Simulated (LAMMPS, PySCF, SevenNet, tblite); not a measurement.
How well does each level of theory give the lattice constant a of diamond-structure Si?

Reference value: 5.421 Å (measured, static lattice: zero-point anharmonic expansion removed; as tabulated in Mejia-Rodriguez and Trickey (2018), arXiv:1807.09216).

| level (code) | value (Å) | error (%) |
|---|---|---|
| Tersoff Si.tersoff (LAMMPS) | 5.431 | +0.18 |
| IPEA1-xTB (tblite) | 5.495 | +1.37 |
| SevenNet-l3i5 | 5.467 | +0.85 |
| SNAP Si_Zuo_JPCA2020.quadratic.snap (LAMMPS) | 5.464 | +0.79 |
| PBE (PySCF) | 5.481 ± 0.02 | +1.11 |
| PBE0 (PySCF) | 5.442 ± 0.02 | +0.39 |
| Hartree–Fock (PySCF) | 5.507 ± 0.02 | +1.59 |
| MP2 (PySCF) | 5.403 ± 0.02 | -0.33 |

Leaving aside IPEA1-xTB (doubt noted below): Within the ± bars of the computed values, the nearest can be Tersoff Si.tersoff (+0.18 %), MP2 (-0.33 %) or PBE0 (+0.39 %). Farthest off by the printed values: Hartree–Fock (+1.59 %), though its bar overlaps that of PBE (+1.11 %). Within 2 %: Tersoff Si.tersoff, SevenNet-l3i5, SNAP Si_Zuo_JPCA2020.quadratic.snap, PBE, PBE0, Hartree–Fock, MP2.

A ± on a computed value is a rough bar: the spread of its extrapolation, a floor set from checks against published values, or a statistical error. IPEA1-xTB: this parameter set was refitted to ionisation energies, not structures. IPEA1-xTB: the run uses a supercell at the zone centre in place of a k mesh.

Empirical potentials (Tersoff Si.tersoff) are fitted to chosen data: where that held the value shown, agreement is built in, and what lay outside the fit can be far off. Machine-learned potentials (SNAP Si_Zuo_JPCA2020.quadratic.snap, SevenNet-l3i5) are trained on DFT data: a solid inside that data is no test of them.

Differences are worked out from the printed values.
